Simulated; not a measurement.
**Si2+ (doublet): one geometry, many settings**

Aim: run Si2+ (doublet) at one geometry under a spread of methods and options, and see what each costs and gives.

Method: the settings change from run to run; program: unnamed code, Gaussian basis.

11 further runs of the same task are left out: 1 that didn't finish, 10 set aside as unsound or not needed.

### Step 1. The system

The geometry is a PBE0/def2-TZVP stationary point (not a proven minimum) of the parent state, kept for this charge and spin.

2 atoms, charge 1, spin multiplicity 2.

Atoms are counted from 1 here; the program's logs count them from 0.

Bond lengths: Si1–Si2 2.286 Å.

### Step 2. CASCI(3,6)/cc-pVDZ

The input, in.yaml:

```yaml
crystal:
  periodic: [false, false, false]
  atoms:
    - {symbol: Si, position_ang: [0.000000, 0.000000, 0.000000]}
    - {symbol: Si, position_ang: [0.000000, 0.000000, 2.286080]}
basis:
  gaussian: {orbitals: cc-pVDZ}
total_charge: 1
magnetization: {spin_polarized: false, initial_magnetization: 1}
correlation: {active_space: {window: {electrons: 3, orbitals: 6}, fixed_orbitals: true}}
```

On the command line:

```bash
$ dft run in.yaml --threads 1 --pin off --events-out ev --progress --plain --max-ram 2393MiB
```

Standard output:

```text
Functional definition: HF
  name "HF"
  cite "Fock, Z. Phys. 61, 126 (1930) doi:10.1007/BF01340294"
  parent pbe
  exchange = exact_x
  correlation = 0
370 factors; integrals over basis functions are off by at most 9.7e-4 eV
mean field evaluation 1: about -15711.6524 eV, gradient 6.9e0 eV
mean field evaluation 2: about -15711.8116 eV, gradient 6.5e0 eV
mean field evaluation 4: about -15712.0692 eV, gradient 5.6e-1 eV
mean field evaluation 8: about -15712.0730 eV, gradient 8.8e-2 eV
mean field evaluation 16: about -15712.2377 eV, gradient 1.2e0 eV
mean field evaluation 32: about -15713.6618 eV, gradient 4.4e-5 eV
mean field evaluation 64: about -15712.9754 eV, gradient 9.6e-7 eV
mean field evaluation 96: about -15713.6014 eV, gradient 9.1e-1 eV
mean field evaluation 128: about -15712.8109 eV, gradient 4.7e0 eV
mean field evaluation 160: about -15712.0731 eV, gradient 6.2e-5 eV
mean field -15713.66175058 eV, -577.4664182312 hartree, gradient 9.8e-7 eV, S^2 0.750000; 14 other end points of the search recorded, 0 dependent functions left out
reference -15713.66175058 eV, -577.4664182312 hartree; 14, 13 occupied and 22, 23 virtual orbitals, 370 factors
state -15713.95716931 eV, -577.4772746693 hartree
Total energy: -15713.95716931 eV, -577.4772746693 hartree
```

Run time: 0.63 s. Hardware: 1 thread of Arm Neoverse V2, shared host.

From the report: 11 determinants; active occupations 1.95, 0.99, 0.02, 0.02, 0.02, 0.00.

### Step 3. CCSDT on ROHF/STO-3G

The input, in.yaml:

```yaml
crystal:
  periodic: [false, false, false]
  atoms:
    - {symbol: Si, position_ang: [0.000000, 0.000000, 0.000000]}
    - {symbol: Si, position_ang: [0.000000, 0.000000, 2.286080]}
basis:
  gaussian: {orbitals: STO-3G}
total_charge: 1
magnetization: {spin_polarized: false, initial_magnetization: 1}
correlation: {method: ccsdt, electrons: valence, diis_vectors: 12}
accuracy: high
output: {forces: true}
```

The command is unchanged.

Standard output:

```text
Functional definition: HF
  name "HF"
  cite "Fock, Z. Phys. 61, 126 (1930) doi:10.1007/BF01340294"
  parent pbe
  exchange = exact_x
  correlation = 0
297 factors; integrals over basis functions are off by at most 6.1e-9 eV
mean field evaluation 1: about -15534.5959 eV, gradient 1.9e0 eV
mean field evaluation 2: about -15534.6056 eV, gradient 1.9e0 eV
mean field evaluation 4: about -15534.6205 eV, gradient 2.7e-2 eV
mean field evaluation 8: about -15534.6205 eV, gradient 1.6e-6 eV
mean field evaluation 16: about -15534.6205 eV, gradient 1.2e-3 eV
mean field evaluation 32: about -15533.9839 eV, gradient 1.9e0 eV
mean field evaluation 64: about -15531.1695 eV, gradient 1.9e-2 eV
mean field evaluation 96: about -15531.7680 eV, gradient 1.1e-2 eV
mean field -15534.62051906 eV, -570.8867743315 hartree, gradient 2.4e-9 eV, S^2 0.750000; 9 other end points of the search recorded, 0 dependent functions left out
mean field evaluation 128: about -15535.0189 eV, gradient 1.0e-2 eV
mean field evaluation 160: about -15533.4609 eV, gradient 5.6e-1 eV
mean field evaluation 192: about -15533.8275 eV, gradient 1.6e0 eV
mean field evaluation 224: about -15534.8260 eV, gradient 9.9e-1 eV
mean field evaluation 256: about -15535.0180 eV, gradient 1.3e-1 eV
mean field evaluation 288: about -15534.6244 eV, gradient 1.5e-6 eV
mean field evaluation 320: about -15533.3711 eV, gradient 6.9e0 eV
determinant -15534.62051906 eV, -570.8867743315 hartree, with singles and doubles -15536.78728113 eV, -570.9664013689 hartree
determinant -15533.35046688 eV, -570.8401007748 hartree, with singles and doubles -15536.58330168 eV, -570.9589052623 hartree
determinant -15531.76796193 eV, -570.7819447907 hartree, with singles and doubles -15535.65680064 eV, -570.9248569769 hartree
determinant -15531.16947245 eV, -570.7599507076 hartree, with singles and doubles -15533.73395102 eV, -570.8541935568 hartree
determinant -15534.62051906 eV, -570.8867743315 hartree, with singles and doubles -15536.79442670 eV, -570.9666639639 hartree
determinant -15533.35046688 eV, -570.8401007748 hartree, with singles and doubles -15536.58103552 eV, -570.9588219825 hartree
unrestricted determinant -15535.01867056 eV, -570.9014061292 hartree, S^2 1.6337
10 core orbitals not correlated: weight in the atoms' cores, before any rotation towards them, 1.000 or more for the frozen orbitals, at most 0.000 for the correlated occupied ones
reference -15534.62051906 eV, -570.8867743315 hartree; 4, 3 occupied and 4, 5 virtual orbitals, 297 factors
second order -1.43231379 eV of doubles, -0.00197728 eV of singles
cycle   1  -1.78747584 eV  change   -5.0e-1 eV  update   8.1e-2
cycle   2  -2.18652944 eV  change   -4.0e-1 eV  update   4.0e-2
cycle   3  -2.21089203 eV  change   -2.4e-2 eV  update   1.0e-2
cycle   4  -2.22011501 eV  change   -9.2e-3 eV  update   6.4e-3
cycle   5  -2.22178144 eV  change   -1.7e-3 eV  update   5.4e-3
cycle   6  -2.22053764 eV  change    1.2e-3 eV  update   4.5e-3
cycle   7  -2.23469562 eV  change   -1.4e-2 eV  update   3.5e-3
cycle   8  -2.23023035 eV  change    4.5e-3 eV  update   1.7e-3
cycle   9  -2.23663895 eV  change   -6.4e-3 eV  update   9.0e-4
cycle  10  -2.23416083 eV  change    2.5e-3 eV  update   4.5e-4
cycle  11  -2.23461017 eV  change   -4.5e-4 eV  update   2.1e-4
cycle  12  -2.23446085 eV  change    1.5e-4 eV  update   7.2e-5
cycle  13  -2.23456998 eV  change   -1.1e-4 eV  update   4.5e-5
cycle  14  -2.23458302 eV  change   -1.3e-5 eV  update   2.1e-5
cycle  15  -2.23458901 eV  change   -6.0e-6 eV  update   9.6e-6
cycle  16  -2.23459304 eV  change   -4.0e-6 eV  update   4.4e-6
cycle  17  -2.23459239 eV  change    6.5e-7 eV  update   3.2e-6
cycle  18  -2.23459345 eV  change   -1.1e-6 eV  update   1.4e-6
cycle  19  -2.23459344 eV  change    3.5e-9 eV  update   7.7e-7
cycle  20  -2.23459339 eV  change    5.8e-8 eV  update   4.4e-7
cycle  21  -2.23459355 eV  change   -1.6e-7 eV  update   2.5e-7
cycle  22  -2.23459344 eV  change    1.0e-7 eV  update   1.2e-7
cycle  23  -2.23459343 eV  change    1.3e-8 eV  update   6.9e-8
cycle  24  -2.23459356 eV  change   -1.3e-7 eV  update   5.8e-8
cycle  25  -2.23459348 eV  change    8.3e-8 eV  update   5.0e-8
cycle  26  -2.23459350 eV  change   -2.7e-8 eV  update   3.9e-8
cycle  27  -2.23459349 eV  change    1.6e-8 eV  update   4.1e-8
cycle  28  -2.23459345 eV  change    3.8e-8 eV  update   8.5e-8
cycle  29  -2.23459335 eV  change    9.9e-8 eV  update   4.9e-8
cycle  30  -2.23459336 eV  change   -5.4e-9 eV  update   2.4e-8
cycle  31  -2.23459336 eV  change   -5.3e-9 eV  update   2.0e-8
cycle  32  -2.23459335 eV  change    1.7e-8 eV  update   1.9e-8
cycle  33  -2.23459334 eV  change    1.0e-8 eV  update   1.5e-8
cycle  34  -2.23459334 eV  change   -2.7e-9 eV  update   9.4e-9
cycle  35  -2.23459334 eV  change  -6.0e-10 eV  update   6.3e-9
cycle  36  -2.23459334 eV  change    1.8e-9 eV  update   3.9e-9
cycle  37  -2.23459333 eV  change    4.6e-9 eV  update   1.9e-9
cycle  38  -2.23459333 eV  change    1.5e-9 eV  update  7.9e-10
cycle  39  -2.23459333 eV  change  -2.6e-10 eV  update  7.2e-10
cycle  40  -2.23459333 eV  change   6.4e-11 eV  update  4.7e-10
WARN: these amplitudes may be one of several solutions (largest doubles amplitude 0.18, level shift 1.79 eV)
the calculation of the forces begins
Total energy: -15536.85511239 eV, -570.9688941217 hartree
Atom 0 at     0.000000     0.000000     0.000000 Å, force    -0.000000     0.000000    -1.297134 eV/Å
Atom 1 at     0.000000     0.000000     2.286080 Å, force     0.000000    -0.000000     1.297134 eV/Å
Dipole moment:     0.000000    -0.000000    -0.000000 e Å
```

Wall time 1.5 s (1 thread of Arm Neoverse V2, shared host).

From the report: correlation -2.2346 eV; T1 0.010; largest double amplitude 0.18. The report flags that the cluster equations may have other roots.

### Step 4. BCCD on ROHF/cc-pVDZ

The input, in.yaml:

```yaml
crystal:
  periodic: [false, false, false]
  atoms:
    - {symbol: Si, position_ang: [0.000000, 0.000000, 0.000000]}
    - {symbol: Si, position_ang: [0.000000, 0.000000, 2.286080]}
basis:
  gaussian: {orbitals: cc-pVDZ}
total_charge: 1
magnetization: {spin_polarized: false, initial_magnetization: 1}
correlation: {method: bccd, electrons: outside_noble_gas, diis_vectors: 4}
output: {forces: true}
```

The command is unchanged.

Standard output:

```text
Functional definition: HF
  name "HF"
  cite "Fock, Z. Phys. 61, 126 (1930) doi:10.1007/BF01340294"
  parent pbe
  exchange = exact_x
  correlation = 0
370 factors; integrals over basis functions are off by at most 9.7e-4 eV
mean field evaluation 1: about -15711.6524 eV, gradient 6.9e0 eV
mean field evaluation 2: about -15711.8116 eV, gradient 6.5e0 eV
mean field evaluation 4: about -15712.0692 eV, gradient 5.6e-1 eV
mean field evaluation 8: about -15712.0730 eV, gradient 8.8e-2 eV
mean field evaluation 16: about -15712.2377 eV, gradient 1.2e0 eV
mean field evaluation 32: about -15713.6618 eV, gradient 4.4e-5 eV
mean field evaluation 64: about -15712.5704 eV, gradient 6.8e0 eV
mean field evaluation 96: about -15713.3196 eV, gradient 1.0e0 eV
mean field evaluation 128: about -15712.9754 eV, gradient 2.6e-4 eV
mean field evaluation 160: about -15712.9754 eV, gradient 6.0e-4 eV
mean field evaluation 192: about -15712.9515 eV, gradient 3.9e-1 eV
mean field evaluation 224: about -15709.7169 eV, gradient 6.7e0 eV
mean field evaluation 256: about -15712.9754 eV, gradient 5.9e-4 eV
mean field evaluation 288: about -15710.0145 eV, gradient 6.5e-2 eV
mean field evaluation 320: about -15708.8385 eV, gradient 6.1e-2 eV
mean field evaluation 352: about -15713.6616 eV, gradient 8.3e-2 eV
mean field evaluation 384: about -15712.9754 eV, gradient 1.6e-2 eV
mean field evaluation 416: about -15709.5940 eV, gradient 1.6e-1 eV
mean field evaluation 448: about -15708.8385 eV, gradient 8.6e-3 eV
mean field evaluation 480: about -15713.6618 eV, gradient 3.9e-3 eV
mean field evaluation 512: about -15712.0295 eV, gradient 1.8e0 eV
mean field -15713.66175058 eV, -577.4664182312 hartree, gradient 9.8e-7 eV, S^2 0.750000; 14 other end points of the search recorded, 0 dependent functions left out
mean field evaluation 544: about -15711.8093 eV, gradient 5.1e0 eV
mean field evaluation 576: about -15712.8921 eV, gradient 9.1e-1 eV
mean field evaluation 608: about -15712.1385 eV, gradient 8.9e-3 eV
mean field evaluation 640: about -15712.8001 eV, gradient 1.7e-1 eV
mean field evaluation 672: about -15712.5932 eV, gradient 1.4e0 eV
mean field evaluation 704: about -15714.3673 eV, gradient 6.0e-1 eV
mean field evaluation 736: about -15714.4388 eV, gradient 8.5e-2 eV
mean field evaluation 768: about -15714.0920 eV, gradient 2.0e-3 eV
mean field evaluation 800: about -15714.4392 eV, gradient 3.0e-1 eV
mean field evaluation 832: about -15713.9932 eV, gradient 1.1e0 eV
mean field evaluation 864: about -15714.0879 eV, gradient 4.6e-1 eV
mean field evaluation 896: about -15714.3267 eV, gradient 4.6e-1 eV
determinant -15713.66175058 eV, -577.4664182312 hartree, with singles and doubles -15717.70549691 eV, -577.6150231681 hartree
determinant -15712.97540799 eV, -577.4411956063 hartree, with singles and doubles -15717.46093835 eV, -577.6060358067 hartree
determinant -15712.07307026 eV, -577.4080353066 hartree, with singles and doubles -15717.00721915 eV, -577.5893619337 hartree
determinant -15713.66175058 eV, -577.4664182312 hartree, with singles and doubles -15717.70678183 eV, -577.6150703879 hartree
determinant -15712.97540799 eV, -577.4411956063 hartree, with singles and doubles -15717.46266864 eV, -577.6060993935 hartree
unrestricted determinant -15714.44450646 eV, -577.4951839792 hartree, S^2 1.8542
10 core orbitals not correlated: weight in the atoms' cores, before any rotation towards them, 1.000 or more for the frozen orbitals, at most 0.000 for the correlated occupied ones
reference -15713.66175058 eV, -577.4664182312 hartree; 4, 3 occupied and 22, 23 virtual orbitals, 370 factors
second order -2.97681512 eV of doubles, -0.03549193 eV of singles
cycle   1  -4.04435412 eV  change    6.8e-4 eV  update   2.8e-3
cycle   2  -4.04333715 eV  change    1.0e-3 eV  update   7.2e-4
cycle   3  -4.04297545 eV  change    3.6e-4 eV  update   3.1e-4
cycle   4  -4.04308174 eV  change   -1.1e-4 eV  update   1.2e-4
cycle   5  -4.04314189 eV  change   -6.0e-5 eV  update   5.5e-5
cycle   6  -4.04315920 eV  change   -1.7e-5 eV  update   3.3e-5
cycle   7  -4.04316679 eV  change   -7.6e-6 eV  update   2.2e-5
cycle   8  -4.04317327 eV  change   -6.5e-6 eV  update   1.3e-5
cycle   9  -4.04317963 eV  change   -6.4e-6 eV  update   4.7e-6
cycle  10  -4.04318090 eV  change   -1.3e-6 eV  update   1.5e-6
cycle  11  -4.04318142 eV  change   -5.2e-7 eV  update   5.8e-7
cycle  12  -4.04318137 eV  change    5.0e-8 eV  update   2.3e-7
the calculation of the forces begins
Total energy: -15717.70493195 eV, -577.6150024060 hartree
Atom 0 at     0.000000     0.000000     0.000000 Å, force     0.000000    -0.000000    -2.332904 eV/Å
Atom 1 at     0.000000     0.000000     2.286080 Å, force     0.000000     0.000000     2.332904 eV/Å
Dipole moment:     0.000000    -0.000000     0.000000 e Å
```

It took 3.5 s on 1 thread of Arm Neoverse V2, shared host.

From the report: correlation -4.0432 eV; largest double amplitude 0.10.

### Step 5. CCSD on ROHF/def2-SVP

The input, in.yaml:

```yaml
crystal:
  periodic: [false, false, false]
  atoms:
    - {symbol: Si, position_ang: [0.000000, 0.000000, 0.000000]}
    - {symbol: Si, position_ang: [0.000000, 0.000000, 2.286080]}
basis:
  gaussian: {orbitals: def2-SVP}
total_charge: 1
magnetization: {spin_polarized: false, initial_magnetization: 1}
correlation: {method: ccsd, electrons: outside_noble_gas}
scf: {lower_state_search: full}
```

The command is unchanged.

Standard output:

```text
Functional definition: HF
  name "HF"
  cite "Fock, Z. Phys. 61, 126 (1930) doi:10.1007/BF01340294"
  parent pbe
  exchange = exact_x
  correlation = 0
332 factors; integrals over basis functions are off by at most 1.4e-3 eV
mean field evaluation 1: about -15706.5365 eV, gradient 6.5e0 eV
mean field evaluation 2: about -15706.5368 eV, gradient 6.5e0 eV
mean field evaluation 4: about -15706.7697 eV, gradient 4.9e-1 eV
mean field evaluation 8: about -15706.7722 eV, gradient 2.5e-6 eV
mean field evaluation 16: about -15708.3732 eV, gradient 2.2e-1 eV
mean field evaluation 32: about -15706.7720 eV, gradient 8.1e-2 eV
mean field evaluation 64: about -15708.3748 eV, gradient 2.4e-1 eV
mean field evaluation 96: about -15687.7819 eV, gradient 6.6e1 eV
mean field evaluation 128: about -15708.3774 eV, gradient 2.8e-6 eV
mean field evaluation 160: about -15706.7089 eV, gradient 2.8e0 eV
mean field evaluation 192: about -15707.6866 eV, gradient 4.0e-4 eV
mean field evaluation 224: about -15704.3299 eV, gradient 5.5e-2 eV
mean field evaluation 256: about -15708.3775 eV, gradient 6.1e-2 eV
mean field evaluation 288: about -15704.3300 eV, gradient 2.9e-4 eV
mean field evaluation 320: about -15703.5502 eV, gradient 1.2e-2 eV
mean field evaluation 352: about -15707.6857 eV, gradient 4.7e-1 eV
mean field evaluation 384: about -15704.7767 eV, gradient 2.5e-3 eV
mean field -15708.37744229 eV, -577.2722234836 hartree, gradient 3.3e-6 eV, S^2 0.750000; 18 other end points of the search recorded, 0 dependent functions left out
mean field evaluation 416: about -15707.5738 eV, gradient 9.0e-3 eV
mean field evaluation 448: about -15706.8324 eV, gradient 5.4e-3 eV
mean field evaluation 480: about -15707.9488 eV, gradient 3.3e0 eV
mean field evaluation 512: about -15707.8626 eV, gradient 1.0e0 eV
mean field evaluation 544: about -15709.1456 eV, gradient 1.0e-1 eV
mean field evaluation 576: about -15708.7835 eV, gradient 4.8e-3 eV
mean field evaluation 608: about -15708.4339 eV, gradient 2.7e-2 eV
mean field evaluation 640: about -15709.1438 eV, gradient 1.7e-1 eV
mean field evaluation 672: about -15709.1004 eV, gradient 1.3e0 eV
mean field evaluation 704: about -15709.0054 eV, gradient 2.0e-3 eV
determinant -15708.37744229 eV, -577.2722234836 hartree, with singles and doubles -15712.40701192 eV, -577.4203074359 hartree
determinant -15707.68663150 eV, -577.2468366552 hartree, with singles and doubles -15712.15571072 eV, -577.4110722872 hartree
determinant -15706.77223894 eV, -577.2132333485 hartree, with singles and doubles -15711.68392485 eV, -577.3937344762 hartree
determinant -15708.37744229 eV, -577.2722234836 hartree, with singles and doubles -15712.40822851 eV, -577.4203521448 hartree
determinant -15707.68663150 eV, -577.2468366552 hartree, with singles and doubles -15712.15725210 eV, -577.4111289320 hartree
unrestricted determinant -15709.14936460 eV, -577.3005911052 hartree, S^2 1.8555
10 core orbitals not correlated: weight in the atoms' cores, before any rotation towards them, 1.000 or more for the frozen orbitals, at most 0.000 for the correlated occupied ones
reference -15708.37744229 eV, -577.2722234836 hartree; 4, 3 occupied and 22, 23 virtual orbitals, 332 factors
second order -2.98392821 eV of doubles, -0.03297930 eV of singles
cycle   1  -4.03078066 eV  change    5.6e-6 eV  update   3.6e-6
Total energy: -15712.40822295 eV, -577.4203519407 hartree
```

It took 3.4 s on 1 thread of Arm Neoverse V2, shared host.

From the report: correlation -4.0308 eV; T1 0.019; largest double amplitude 0.10.

### Step 6. NEVPT4(SD)(5,6)/cc-pVDZ

The input, in.yaml:

```yaml
crystal:
  periodic: [false, false, false]
  atoms:
    - {symbol: Si, position_ang: [0.000000, 0.000000, 0.000000]}
    - {symbol: Si, position_ang: [0.000000, 0.000000, 2.286080]}
basis:
  gaussian: {orbitals: cc-pVDZ}
total_charge: 1
magnetization: {spin_polarized: false, initial_magnetization: 1}
hamiltonian: {pseudopotentials: {relativity: scalar}}
correlation: {method: fic_nevpt4_sd, electrons: outside_noble_gas, active_space: {window: {electrons: 5, orbitals: 6}}}
scf: {lower_state_search: light}
```

Same command.

Standard output:

```text
Functional definition: HF
  name "HF"
  cite "Fock, Z. Phys. 61, 126 (1930) doi:10.1007/BF01340294"
  parent pbe
  exchange = exact_x
  correlation = 0
370 factors; integrals over basis functions are off by at most 9.7e-4 eV
mean field evaluation 1: about -15741.2137 eV, gradient 6.9e0 eV
mean field evaluation 2: about -15741.3713 eV, gradient 6.5e0 eV
mean field evaluation 4: about -15741.6304 eV, gradient 5.6e-1 eV
mean field evaluation 8: about -15741.6341 eV, gradient 8.8e-2 eV
mean field evaluation 16: about -15741.7987 eV, gradient 1.2e0 eV
mean field evaluation 32: about -15743.2257 eV, gradient 4.6e-5 eV
mean field evaluation 64: about -15742.5377 eV, gradient 9.2e-7 eV
mean field evaluation 96: about -15743.1645 eV, gradient 1.0e0 eV
mean field evaluation 128: about -15742.3732 eV, gradient 4.7e0 eV
mean field evaluation 160: about -15741.6342 eV, gradient 6.2e-5 eV
mean field -15743.22572385 eV, -578.5528742097 hartree, gradient 1.1e-6 eV, S^2 0.750000; 14 other end points of the search recorded, 0 dependent functions left out
reference -15743.22572385 eV, -578.5528742097 hartree; 14, 13 occupied and 22, 23 virtual orbitals, 370 factors
state -15744.58405912 eV, -578.6027921104 hartree
state -15744.58405912 eV, -578.6027921104 hartree; corrected -15747.20991112 eV, -578.6992903913 hartree
state -15744.48826507 eV, -578.5992717437 hartree
state -15744.48826507 eV, -578.5992717437 hartree; corrected -15747.26597630 eV, -578.7013507488 hartree
state -15744.48826507 eV, -578.5992717437 hartree; corrected -15747.26597630 eV, -578.7013507488 hartree
WARN: the results are in doubt because another end's mean lies 0.096 eV lower, and its corrected mean 0.056 eV higher
Total energy: -15747.26597630 eV, -578.7013507488 hartree
Relativity: scalar
In doubt: another end's mean lies 0.096 eV lower, and its corrected mean 0.056 eV higher
```

Wall time 3.2 s (1 thread of Arm Neoverse V2, shared host).

From the report: 74 determinants; active occupations 1.98, 1.89, 1.00, 0.06, 0.04, 0.03. Mind the lines of doubt at the end of the log.

(Continued in part 2 of 2.)
